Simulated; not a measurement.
Zinc-blende HgSe was calculated with r²SCANh (plane waves, PAW).

Numerical settings: plane-wave cutoff 520 eV, 8×8×8 k mesh, Fermi–Dirac smearing 0.01 eV, scalar-relativistic PAW data made under PBE.

Energies at three volumes about the minimum:

| V (Å³/atom) | E − E_lowest (meV/atom) |
|---|---|
| 28.541 | 2.65 |
| 28.984 | 0.00 |
| 30.004 | 2.42 |

Q: Fit a parabola by hand: where is the minimum, what lattice constant follows, and what is the bulk modulus?

A: Slopes: (0.00 − 2.65)/(28.984 − 28.541) = -5.982 and (2.42 − 0.00)/(30.004 − 28.984) = 2.373 meV/Å³. Curvature E″ = 2 × (2.373 − (-5.982))/(30.004 − 28.541) = 11.422 meV/Å⁶. From the middle of the first interval, the slope vanishes at V0 = 28.7625 − (-5.982)/11.422 = 29.286 Å³/atom. B = V0 E″ = 29.286 × 11.422 meV/Å³ × 0.1602 GPa per meV/Å³ = 53.6 GPa. With 8 atoms in the cube, a = (8 × 29.286)^(1/3) = 6.165 Å. The full Birch–Murnaghan fit to all volumes gives V0 = 29.269 Å³/atom and B0 = 52.4 GPa.

Measured, for comparison: bulk modulus 50 GPa (temperature not stated, no zero-point or thermal correction, our sources range from 48.5 to 51.6; as tabulated in Toher et al. (2017), arXiv:1611.05714); lattice constant a 6.085 Å (293 K, no zero-point or thermal correction; as tabulated in Cardona et al. (2009), arXiv:0908.2634). Computed (rounded) less measured: bulk modulus +5 % (+2 % to +8 % over the range). A static lattice is as a rule a little smaller and stiffer than an uncorrected measurement, which narrows the difference in the bulk modulus and would widen misses of the other sign.

The program is a code for electronic structure.
